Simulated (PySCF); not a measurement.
# Isomerisation enthalpies of C4H8O

**What was measured.**

From CRC Handbook of Chemistry and Physics, for the gas at 298.15 K: enthalpy of formation of `CCC(C)=O` (2-butanone) -238.5 kJ/mol; enthalpy of formation of `CCCC=O` (butanal) -204.8 kJ/mol; enthalpy of formation of `C=COCC` (ethyl vinyl ether) -140.8 kJ/mol.

The runs below try to reproduce these values; the comparison stands at the end.

Differences of these values give the isomerisation enthalpies. Geometries: PBE0-D3(BJ)/def2-SVP; runs in PySCF, gas phase, with a dispersion term only where the level names one. Total electronic energies (Eh):

```csv
SMILES,PBE0-D3(BJ)/def2-SVP
CCC(C)=O,-232.03282
CCCC=O,-232.02132
C=COCC,-231.99408
```

Geometry of `CCC(C)=O` (Å):
```
atom  x, y, z in Å
C1    -1.8214   -0.1245    0.8404
C2    -0.4456   -0.5546    0.3742
C3     0.4901    0.6064    0.1007
C4     1.8957    0.2521   -0.3218
O5     0.1288    1.7533    0.2127
H6    -2.4640   -0.9952    1.0360
H7    -1.7545    0.4719    1.7616
H8    -2.3113    0.5066    0.0854
H9    -0.5025   -1.1554   -0.5520
H10    0.0444   -1.2192    1.1082
H11    2.3902   -0.3510    0.4561
H12    1.8796   -0.3595   -1.2378
H13    2.4708    1.1691   -0.4995
```

Geometry of `CCCC=O` (Å):
```
atom  x, y, z in Å
C1    -1.7121   -0.1053    0.6395
C2    -0.2561   -0.5039    0.4677
C3     0.5350    0.4792   -0.3752
C4     1.9842    0.1270   -0.5461
O5     2.5181   -0.8322   -0.0569
H6    -2.2590   -0.8385    1.2509
H7    -1.8061    0.8750    1.1344
H8    -2.2284   -0.0335   -0.3316
H9    -0.1835   -1.5034    0.0086
H10    0.2339   -0.6027    1.4500
H11    0.5007    1.5017    0.0489
H12    0.1027    0.5924   -1.3881
H13    2.5706    0.8442   -1.1806
```

Geometry of `C=COCC` (Å):
```
atom  x, y, z in Å
C1     2.0933   -0.4573   -0.8473
C2     1.6490   -0.6026    0.4070
O3     0.4586   -0.2502    0.9125
C4    -0.4718    0.3531    0.0433
C5    -1.7295    0.6468    0.8215
H6     3.0980   -0.8021   -1.0927
H7     1.5027   -0.0085   -1.6470
H8     2.2711   -1.0579    1.1841
H9    -0.0382    1.2794   -0.3793
H10   -0.6787   -0.3241   -0.8071
H11   -2.4798    1.1206    0.1720
H12   -1.5173    1.3252    1.6607
H13   -2.1582   -0.2800    1.2300
```

Zero-point and thermal terms are left out, so the computed numbers are electronic energies.

**Comparison with experiment**

Relative to `CCC(C)=O`, the lowest by measurement, in kJ/mol (measured: enthalpies at 298.15 K; computed: electronic energies):

| SMILES | measured | PBE0-D3(BJ)/def2-SVP |
| --- | --- | --- |
| CCC(C)=O | 0.0 | 0.0 |
| CCCC=O | 33.7 | 30.2 |
| C=COCC | 97.7 | 101.7 |

Measured values: -238.5 kJ/mol (298.15 K; CRC Handbook of Chemistry and Physics) for the first row; the others come from the same table. Mean unsigned miss over the other isomers: PBE0-D3(BJ)/def2-SVP 3.8 kJ/mol. One conformer stands for `CCC(C)=O`, `CCCC=O` and `C=COCC`, not necessarily the lowest, while the measurement averages over conformers. Where a level misses, the cause wasn't examined.

Cost: 3 timed runs behind this (PBE0-D3(BJ)/def2-SVP geometry optimisation; inputs of 13 atoms) took 24 to 41 s of wall time each, on one thread (processor not recorded).
